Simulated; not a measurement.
Zinc-blende CuBr was calculated with PBE (PAW).

Settings: plane-wave cutoff 520 eV, 10×10×10 k mesh, Fermi–Dirac smearing 0.01 eV, no spin polarisation, scalar-relativistic PAW data made under PBE.

Pressure at four volumes; x = ln(V/23.430 Å³). One pressure is withheld.

```csv
V (Å³/atom),x,P (GPa)
22.024,-0.0619,3.11
23.430,0.0000,-0.01
24.368,0.0393,-1.53
24.836,0.0583,?
```

Q: Pass a parabola P(x) through the three rows shown, estimate the bulk modulus and its pressure derivative near zero pressure, and predict the withheld pressure.

A: Slopes between the rows: (-0.01 − (3.11))/(0.0000 − (-0.0619)) = -50.40 and (-1.53 − (-0.01))/(0.0393 − (0.0000)) = -38.68 GPa. Their difference over the span 0.1012 is c = 11.72/0.1012 = 115.8 GPa, so P(x) = 3.11 + (-50.40)(x − (-0.0619)) + 115.8 (x − (-0.0619))(x − (0.0000)). At the middle row B = −dP/dx = −[-50.40 + 115.8 × 0.0619] = 43.2 GPa, and B′ = dB/dP = 2c/B = 5.4. At x = 0.0583 the parabola gives -2.14 GPa; the run gives -2.16 GPa. The Birch–Murnaghan fit to the energies at all volumes has B0 = 43.0 GPa and B′ = 5.2.

Measured, for comparison: bulk modulus 36.6 GPa (temperature not stated, not corrected to a static lattice; as tabulated in Gopakumar et al. (2017), arXiv:1612.07068). Computed (rounded) less measured: bulk modulus +17 %.
